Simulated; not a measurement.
In DFT-PBE with PAW potentials, TiAl in the L1₀ or tetragonal B2 structure (P4/mmm) relaxes to a = 2.822 Å, c = 4.077 Å. Ti has 12 nearest neighbours from 2.82 Å (cuboctahedral); Al has 12 nearest neighbours from 2.82 Å (cuboctahedral). Against the elements it lies at -0.40 eV/atom, with no fitted shifts.

Electronic character: metallic (no gap).

An equation-of-state fit gives a bulk modulus of 113 GPa. The relaxed-ion elastic constants in GPa are C11 = 196, C12 = 59.8, C13 = 84.9, C33 = 169, C44 = 111, C66 = 39.9. The elastic constants imply a Debye temperature near 551 K. The phonon dispersion is stable (no imaginary branch). The highest mode at Γ lies at 301 cm⁻¹. Bader charges are Ti +0.68, Al -0.68 e.

Measured, for comparison: c (Å) 4.077 [temperature not stated; as given in Rajendra R. Zope, Y. Mishin, Physical review. B, Condensed matter (2003), arXiv:cond-mat/0306298] against 4.077; ΔH_f (eV/atom) -0.38 [temperature not stated; as given in Rajendra R. Zope, Y. Mishin, Physical review. B, Condensed matter (2003), arXiv:cond-mat/0306298] against -0.40. The calculation is for a static lattice.

The PBE relaxation kept the symmetry of its start. No spin polarisation was allowed. As this level gives no gap, shear constants depend on the k-mesh and smearing (Fermi–Dirac, 0.1 eV here). As this level gives no gap, phonon frequencies hold no LO–TO term and depend on the k-mesh and smearing (Fermi–Dirac, 0.1 eV here). Axis ratios of metals converge slowly with the k-mesh, so a and c are less sure than the volume. The references are the lowest solids computed at this level, not always the standard phases.

Potentials: the later of the program's two PAW sets.
